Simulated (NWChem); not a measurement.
# PO (SMILES O=[P]), step by step

Aim: a geometry optimisation (UBB1K/6-31G**), then vibrational wavenumbers, then a single-point energy (UMP2/6-31G**) of PO. 

The results are computed with NWChem 7.3.0.

## Step 1: Starting point

PO: 2 atoms, total charge 0, spin state doublet. SMILES: `O=[P]`. All atoms were displaced at random from a relaxed shape. The run starts from this shape.

Bond lengths: O1–P2 1.407 Å.

## Step 2: A structure relaxation at UBB1K/6-31G(d,p) (spherical functions, COSMO acetone) (run 1)

Contents of op.nw:

```
START op
memory stack 880 mb heap 220 mb global 1100 mb

GEOMETRY units au noautosym
  O    0.06608939   0.07417175   0.01126088
  P   -0.03759799   0.02861801   2.66804951
END

BASIS "ao basis" spherical
  * library 6-31G**
END

COSMO
  dielec 20.493
END

DFT
  xc bb1k
  mult 2
  grid fine
  iterations 150
  print low
END

DRIVER
  loose
  maxiter 60
END

TASK dft optimize
```

On the command line:

```
$ nwchem op.nw > op.out
```

Standard output:

```text
Northwest Computational Chemistry Package (NWChem) 7.3.0
             --------------------------------------------------------

           Job information
           ---------------

    nwchem branch   = 7.3.0
    use scalapack   = T
    input           = op.nw
    prefix          = op.
    data base       = ./op.db
    status          = startup
    nproc           =        1

           Memory information
           ------------------

    heap     =     28835838 doubles =      220.0 Mbytes
    stack    =    115343355 doubles =      880.0 Mbytes
    global   =    144179200 doubles =     1100.0 Mbytes (distinct from heap & stack)
    total    =    288358393 doubles =     2200.0 Mbytes
    verify   = yes
    hardfail = no

           Directory information
           ---------------------

  0 permanent = .
  0 scratch   = .

                                NWChem Input Module
                                -------------------

          ------
          auto-z
          ------
  no constraints, skipping    0.0000000000000000
  no constraints, skipping    0.0000000000000000

                             Geometry "geometry" -> ""
                             -------------------------

 Output coordinates in a.u. (scale by  1.000000000 to convert to a.u.)

  No.       Tag          Charge          X              Y              Z
 ---- ---------------- ---------- -------------- -------------- --------------
    1 O                    8.0000     0.06762220     0.02970896    -1.73268824
    2 P                   15.0000    -0.03606518    -0.01584478     0.92410039

      Atomic Mass
      -----------

      O                 15.994910
      P                 30.973760

 Effective nuclear repulsion energy (a.u.)      45.1263301772

            Nuclear Dipole moment (a.u.)
            ----------------------------
        X                 Y               Z
 ---------------- ---------------- ----------------
    -0.0000000000    -0.0000000000     0.0000000000

                                Z-matrix (autoz)
                                --------

 Units are Angstrom for bonds and degrees for angles

      Type          Name      I     J     K     L     M      Value
      ----------- --------  ----- ----- ----- ----- ----- ----------
    1 Stretch                  1     2                       1.40719

            XYZ format geometry
            -------------------
     2
 geometry
 O                     0.03578413     0.01572131    -0.91689919
 P                    -0.01908487    -0.00838470     0.48901290

 ==============================================================================
                                internuclear distances
 ------------------------------------------------------------------------------
       center one      |      center two      | atomic units |       a.u.
 ------------------------------------------------------------------------------
    2 P                |   1 O                |     2.65920  |     2.65920
 ------------------------------------------------------------------------------
                         number of included internuclear distances:          1
 ==============================================================================

 Summary of "ao basis" -> "" (spherical)
 ------------------------------------------------------------------------------
       Tag                 Description            Shells   Functions and Types
 ---------------- ------------------------------  ------  ---------------------
 *                          6-31G**                   on all atoms

                           NWChem Geometry Optimization
                           ----------------------------

  no constraints, skipping    0.0000000000000000
 maximum gradient threshold         (gmax) =   0.004500
 rms gradient threshold             (grms) =   0.003000
 maximum cartesian step threshold   (xmax) =   0.018000
 rms cartesian step threshold       (xrms) =   0.012000
 fixed trust radius                (trust) =   0.300000
 maximum step size to saddle      (sadstp) =   0.100000
 energy precision                  (eprec) =   5.0D-06
 maximum number of steps          (nptopt) =   60
 initial hessian option           (inhess) =    0
 line search option               (linopt) =    1
 hessian update option            (modupd) =    1
 saddle point option              (modsad) =    0
 initial eigen-mode to follow     (moddir) =    0
 initial variable to follow       (vardir) =    0
 follow first negative mode     (firstneg) =    T
 apply conjugacy                    (opcg) =    F
 source of zmatrix                         =   autoz

          -------------------
          Energy Minimization
          -------------------

 Names of Z-matrix variables
    1

 Variables with the same non-blank name are constrained to be equal

 Using diagonal initial Hessian
 Scaling for Hessian diagonals: bonds = 1.00  angles = 0.25  torsions = 0.10

          --------
          Step   0
          --------

                         Geometry "geometry" -> "geometry"
                         ---------------------------------

 Output coordinates in a.u. (scale by  1.000000000 to convert to a.u.)

  No.       Tag          Charge          X              Y              Z
 ---- ---------------- ---------- -------------- -------------- --------------
    1 O                    8.0000     0.06762220     0.02970896    -1.73268824
    2 P                   15.0000    -0.03606518    -0.01584478     0.92410039

      Atomic Mass
      -----------

      O                 15.994910
      P                 30.973760

 Effective nuclear repulsion energy (a.u.)      45.1263301772

[... 71 lines left out ...]
   convergence    iter        energy       DeltaE   RMS-Dens  Diis-err    time
[... 26 lines left out ...]
         Total DFT energy =     -416.513655595996
[... 1 line left out ...]
           Coulomb energy =      235.243922487847
[... 1 line left out ...]
 Nuclear repulsion energy =       45.126330177201
[... 10 lines left out ...]
                 gas phase energy =      -416.507520231870
[... 1 line left out ...]
 (electrostatic) solvation energy =         0.006135364127 (    3.85 kcal/mol)
[... 16 lines left out ...]
@    0    -416.51365560  0.0D+00  0.12032  0.12032  0.00000  0.00000      7.0
[... 81 lines left out ...]
   convergence    iter        energy       DeltaE   RMS-Dens  Diis-err    time
[... 9 lines left out ...]
      One electron energy =     -659.713791016824
[... 1 line left out ...]
    Exchange-Corr. energy =      -31.819212022156
[... 2 lines left out ...]
             COSMO energy =        0.017598028348
[... 9 lines left out ...]
                 sol phase energy =      -416.521500954204
[... 8 lines left out ...]
     step= 1.00 grad=-2.0D-02 hess= 1.2D-02 energy=   -416.521501 mode=downhill
[... 27 lines left out ...]
            Nuclear Dipole moment (a.u.)
[... 72 lines left out ...]
   convergence    iter        energy       DeltaE   RMS-Dens  Diis-err    time
[... 9 lines left out ...]
      One electron energy =     -660.642611682393
[... 1 line left out ...]
    Exchange-Corr. energy =      -31.831532619245
[... 2 lines left out ...]
             COSMO energy =        0.017072408240
[... 9 lines left out ...]
                 sol phase energy =      -416.521683075346
[... 17 lines left out ...]
@    1    -416.52168308 -8.0D-03  0.00437  0.00437  0.03965  0.06862     14.3
[... 82 lines left out ...]
   convergence    iter        energy       DeltaE   RMS-Dens  Diis-err    time
[... 9 lines left out ...]
      One electron energy =     -660.486169799634
[... 1 line left out ...]
    Exchange-Corr. energy =      -31.829473581738
[... 2 lines left out ...]
             COSMO energy =        0.017180466426
[... 9 lines left out ...]
                 sol phase energy =      -416.521696490826
[... 8 lines left out ...]
     step= 1.00 grad=-2.3D-05 hess= 9.2D-06 energy=   -416.521696 mode=downhill
[... 27 lines left out ...]
            Nuclear Dipole moment (a.u.)
[... 10 lines left out ...]
 solvent parameters
 solvname_short: unkn
 solvname_long:  unknown
 dielec:       20.4930

          ---------------
          -cosmo- solvent
          ---------------
 Cosmo: York-Karplus, doi: 10.1021/jp992097l
 dielectric constant -eps-     =  20.49
 screen = (eps-1)/(eps    )    =   0.95120
 surface charge correction     = lagrangian

   van der Waals surface
 --------------------------

 ---------- ATOMIC COORDINATES (A.U.) ------------ VDWR(ANG.) --
     1    0.07042455    0.03094013   -1.80449283     1.720
     2   -0.03886752   -0.01707595    0.99590499     2.106
 number of segments per atom =         32
 number of   points per atom =         32
 atom (   nspa,  nppa )
 ----------------------
    1 (     24,     0 )       0
    2 (     28,     0 )       0
 number of -cosmo- surface points =       52
 molecular surface =     65.060 angstrom**2
 molecular volume  =     48.928 angstrom**3
 G(cav/disp)       =      1.185 kcal/mol
 -lineq- algorithm             =   0
 -bem- low  level              =   2
 -bem- from -octahedral-
 gaussian surface charge width =   4.50000
 degree of switching           =   1.00000
 switching function tolerance  =   0.00010
 atomic radii =
 --------------
    1  8.000  1.720
    2 15.000  2.106
 ...... end of -cosmo- initialization ......

  Caching 1-el integrals
   Time after variat. SCF:     17.3
   Time prior to 1st pass:     17.3

           Memory utilization after 1st SCF pass:
           Heap Space remaining (MW):        0.00                  12
          Stack Space remaining (MW):      115.34           115342956

   convergence    iter        energy       DeltaE   RMS-Dens  Diis-err    time
 ---------------- ----- ----------------- --------- --------- ---------  ------
     COSMO gas phase
 d= 0,ls=0.0,diis     1   -416.5129949944 -4.59D+02  2.22D-03  1.37D-03    17.5
                                                     2.50D-03  1.52D-03
 d= 0,ls=0.0,diis     2   -416.5120047293  9.90D-04  9.97D-04  6.22D-03    17.8
[... 8 lines of this table left out ...]
                                                     6.50D-06  6.61D-09

           Memory utilization after 1st SCF pass:
           Heap Space remaining (MW):        0.00                  12
          Stack Space remaining (MW):      115.34           115342956

   convergence    iter        energy       DeltaE   RMS-Dens  Diis-err    time
 ---------------- ----- ----------------- --------- --------- ---------  ------
     COSMO solvation phase
 d= 0,ls=0.0,diis     1   -416.5204046318 -5.78D-03  1.68D-03  8.70D-04    18.9
                                                     1.88D-03  9.70D-04
 d= 0,ls=0.0,diis     2   -416.5206420132 -2.37D-04  6.43D-04  2.82D-03    19.2
[... 8 lines of this table left out ...]
                                                     7.80D-06  7.28D-09

         Total DFT energy =     -416.521697030323
      One electron energy =     -660.449812701313
           Coulomb energy =      232.927729608491
    Exchange-Corr. energy =      -31.828989596961
 Nuclear repulsion energy =       42.812174730900

             COSMO energy =        0.017200928560

 Numeric. integr. density =       22.999999987376

     Total iterative time =      2.9s

                                   COSMO solvation results
                                   -----------------------

                 gas phase energy =      -416.514629280020
                 sol phase energy =      -416.521697030323
 (electrostatic) solvation energy =         0.007067750304 (    4.44 kcal/mol)

     --------------------------
     Expectation value of S2:
     --------------------------
      <S2> =      0.7532 (Exact =     0.7500)

                         DFT ENERGY GRADIENTS

    atom               coordinates                        gradient
                 x          y          z           x          y          z
   1 O       0.070425   0.030940  -1.804493    0.000005  -0.000083   0.000036
   2 P      -0.038868  -0.017076   0.995905   -0.000005   0.000083  -0.000036

  no constraints, skipping    0.0000000000000000

  ---- ---------------- -------- -------- -------- -------- -------- --------
@    2    -416.52169703 -1.4D-05  0.00004  0.00004  0.00184  0.00318     20.9
                                     ok       ok       ok       ok

                                Z-matrix (autoz)
                                --------

 Units are Angstrom for bonds and degrees for angles

      Type          Name      I     J     K     L     M      Value     Gradient
      ----------- --------  ----- ----- ----- ----- ----- ---------- ----------
    1 Stretch                  1     2                       1.48325   -0.00004

      ----------------------
      Optimization converged
      ----------------------

  ---- ---------------- -------- -------- -------- -------- -------- --------
@    2    -416.52169703 -1.4D-05  0.00004  0.00004  0.00184  0.00318     20.9
                                     ok       ok       ok       ok

                                Z-matrix (autoz)
                                --------

 Units are Angstrom for bonds and degrees for angles

      Type          Name      I     J     K     L     M      Value     Gradient
      ----------- --------  ----- ----- ----- ----- ----- ---------- ----------
    1 Stretch                  1     2                       1.48325   -0.00004

                         Geometry "geometry" -> "geometry"
                         ---------------------------------

 Output coordinates in a.u. (scale by  1.000000000 to convert to a.u.)

  No.       Tag          Charge          X              Y              Z
 ---- ---------------- ---------- -------------- -------------- --------------
    1 O                    8.0000     0.07042455     0.03094013    -1.80449283
    2 P                   15.0000    -0.03886752    -0.01707595     0.99590499

      Atomic Mass
      -----------

      O                 15.994910
      P                 30.973760

 Effective nuclear repulsion energy (a.u.)      42.8121747309

            Nuclear Dipole moment (a.u.)
            ----------------------------
        X                 Y               Z
 ---------------- ---------------- ----------------
    -0.0196163944    -0.0086182150     0.5026321767

                Final and change from initial internal coordinates
                --------------------------------------------------

                                Z-matrix (autoz)
                                --------

 Units are Angstrom for bonds and degrees for angles

      Type          Name      I     J     K     L     M      Value       Change
      ----------- --------  ----- ----- ----- ----- ----- ---------- ----------
    1 Stretch                  1     2                       1.48325    0.07606

 ==============================================================================
                                internuclear distances
 ------------------------------------------------------------------------------
       center one      |      center two      | atomic units |       a.u.
 ------------------------------------------------------------------------------
    2 P                |   1 O                |     2.80294  |     2.80294
 ------------------------------------------------------------------------------
                         number of included internuclear distances:          1
 ==============================================================================

 Task  times  cpu:       20.9s     wall:       20.9s
 Total times  cpu:       20.9s     wall:       20.9s
```

It took 22 s on 1 thread of Intel Xeon Platinum 8488C (Sapphire Rapids), shared host; peak memory 0.11 GiB.

Steps, from the record of the run:

| step | energy from the first frame kept (eV) |
| --- | --- |
| 0 | 0.0000 |
| 1 | -0.2184 |
| 2 | -0.2188 |

After the run. Bond lengths: O1–P2 1.483 Å.

## Step 3: Vibrational wavenumbers at UBB1K/6-31G(d,p) (spherical functions, COSMO acetone) (run 2)

Contents of op.nw:

```
start op
memory total 2200 mb
charge 0

geometry units angstrom
  O     0.037267    0.016373   -0.954896
  P    -0.020568   -0.009036    0.527010
end

basis spherical
  * library 6-31G**
end

cosmo
  dielec 20.493
end

dft
  xc bb1k
  mult 2
  grid fine
  maxiter 150
  print low
end

freq
  temp 1 273.15
end

task dft freq
```

On the command line:

```
$ nwchem op.nw > op.out
```

Standard output, shortened:

```text
[...]
 Group name             C4v
[...]
 Warning: spatial symmetry breaking: alpha =  1.32D-01
[...]
 d= 0,ls=0.0,diis     1   -416.3928198051 -4.59D+02  2.11D-02  1.29D-01     0.3
[...]
 Warning: spatial symmetry breaking: alpha =  1.39D-01
 d= 0,ls=0.5,diis     2   -415.9924230393  4.00D-01  7.19D-03  8.18D-01     0.4
[...]
 Warning: spatial symmetry breaking: alpha =  2.00D-01
 d= 0,ls=0.5,diis     8   -416.4855091650 -2.10D-06  2.43D-05  3.56D-07     3.3
[...]
 Warning: spatial symmetry breaking: alpha =  2.00D-01
 d= 0,ls=0.5,diis     9   -416.4855103938 -1.23D-06  1.40D-05  2.58D-07     3.5
[...]
         Total DFT energy =     -416.485511228674
[...]
         Total DFT energy =     -416.521893382383
[...]
         Total DFT energy =     -416.521893424128
[...]
         Total DFT energy =     -416.521893440828
[...]
         Total DFT energy =     -416.521859831702
[...]
 d= 0,ls=0.5,diis     9   -416.5218598420 -2.25D-07  4.44D-06  1.12D-07    81.5
[...]
         Total DFT energy =     -416.521859933007
      One electron energy =     -660.750209211952
           Coulomb energy =      233.078153256873
    Exchange-Corr. energy =      -31.832711333807
 Nuclear repulsion energy =       42.965485377406
             COSMO energy =        0.017421978473
[...]
      <S2> =      0.7532 (Exact =     0.7500)
                         DFT ENERGY GRADIENTS
    atom               coordinates                        gradient
                 x          y          z           x          y          z
   1 O       0.000000   0.000000  -1.828004    0.000000  -0.000000   0.006774
   2 P       0.000000   0.000000   0.964935   -0.000000   0.000000  -0.006774
[...]
 Normal Eigenvalue ||           Projected Infra Red Intensities
  Mode   [cm**-1]  || [atomic units] [(debye/angs)**2] [(KM/mol)] [arbitrary]
 ------ ---------- || -------------- ----------------- ---------- -----------
    1       -0.000 ||    0.013937           0.322        13.586       6.849
    2       -0.000 ||    0.013937           0.322        13.586       6.849
    3        0.000 ||    0.000000           0.000         0.000       0.000
    4        0.000 ||    0.000374           0.009         0.364       0.184
    5        0.000 ||    0.000374           0.009         0.364       0.184
    6     1296.923 ||    0.093472           2.156        91.121      45.935
 ----------------------------------------------------------------------------
[...]
```

Wall time 83 s (1 thread of Intel Xeon Platinum 8488C (Sapphire Rapids), shared host); peak memory 0.11 GiB.

## Step 4: The energy at UMP2/6-31G(d,p) (spherical functions) (run 3)

Contents of op.nw:

```
start op
title "OP"
memory total 2200 mb
geometry units angstrom noautosym
  O        0.037267       0.016373      -0.954896
  P       -0.020568      -0.009036       0.527010
end
basis "ao basis" spherical
  * library 6-31G**
end
scf
  doublet
  uhf
  maxiter 150
  print medium
end
mp2
  freeze core 6
end
task mp2 energy
```

On the command line:

```
$ nwchem op.nw > op.out
```

Standard output, shortened:

```text
[...]
  functions       =    32
[...]
  wavefunction    = UHF
[...]
         Total SCF energy =   -415.545564082077
      One electron energy =   -660.008440551953
      Two electron energy =    201.650678331892
 Nuclear repulsion energy =     42.812198137983
                       Sz =      0.5000
                 Sz(Sz+1) =      0.7500
                      S^2 =      0.8443
[...]
          Total MP2 energy          -415.814676336847
[...]
```

Run time: 7.2 s. Hardware: 1 thread of Intel Xeon Platinum 8488C (Sapphire Rapids), shared host; peak memory 0.1 GiB.

## Step 5: Results

| quantity | value |
| --- | --- |
| run 1, UBB1K/6-31G**: total energy at the end | -416.52170 Eh |
| run 1, UBB1K/6-31G**: bond length | 1.483 Å |
| run 1, UBB1K/6-31G**: solvent term in the energy | -18.6 kJ/mol |
| run 1, UBB1K/6-31G**: ⟨S²⟩ | 0.753 |
| run 2, UBB1K/6-31G**: energy of the last displaced shape | -416.52186 Eh |
| run 2, UBB1K/6-31G**: solvent term in the energy | -18.9 kJ/mol |
| run 2, UBB1K/6-31G**: harmonic wavenumber | 1297 cm⁻¹ |
| run 2, UBB1K/6-31G**: zero-point energy | 7.8 kJ/mol |
| run 3, UMP2/6-31G**: total energy | -415.81468 Eh |
| run 3, UMP2/6-31G**: HOMO energy (Hartree–Fock orbitals) (highest over α and β) | -8.95 eV |
| run 3, UMP2/6-31G**: LUMO energy (Hartree–Fock orbitals) (lowest over α and β) | 0.78 eV |
| run 3, UMP2/6-31G**: correlation energy (6 core orbitals frozen) | -269.1 mEh |
| run 3, UMP2/6-31G**: ⟨S²⟩ of the reference determinant | 0.844 |

The optimisation (run 1, UBB1K/6-31G**) took 3 steps and changed the energy by -0.219 eV. The one mode (run 2, UBB1K/6-31G**) is real, so the shape is a minimum at this level.
